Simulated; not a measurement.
According to r²SCAN in a plane-wave PAW code, Co2Si in the orthorhombic phase (Pnma; Co on 4c, Co on 4c, Si on 4c) relaxes to a = 4.853 Å, b = 3.704 Å, c = 6.964 Å. Against the elements it lies at -0.32 eV/atom, with no fitted shifts.

Electronic character: metallic (no gap). The magnetic state found is ferromagnetic. The net moment is 0.51 μB per atom.

The bulk modulus is 228 GPa. Bader charges are Co -0.40 to -0.11, Si +0.51 e.

Measured, for comparison: ΔH_f (eV/atom) -0.39 [room temperature; 298 K; as given in Amanda Wang, Ryan Kingsbury, Matthew McDermott et al., Scientific Reports (2021), doi:10.1038/s41598-021-94550-5] against -0.32. The calculation is for a static lattice.

Symmetry was held in the r²SCAN relaxation. Spin order of the final state: ferromagnetic, chosen from 4 collinear starts compared on coarse meshes (ties went to the first, and starts can fall back to one state), not a proven ground state. Other orbital occupations within this spin state were not tried. For itinerant 3d metals, meta-GGAs of the SCAN family and hybrids are commonly reported to give too large moments. The references are the lowest solids computed at this level, not always the standard phases.

Potentials: the earlier of the program's two PAW sets. The files were generated under PBE; for other functionals the program regenerates the frozen cores, and for LDA and PBEsol the local potential too.
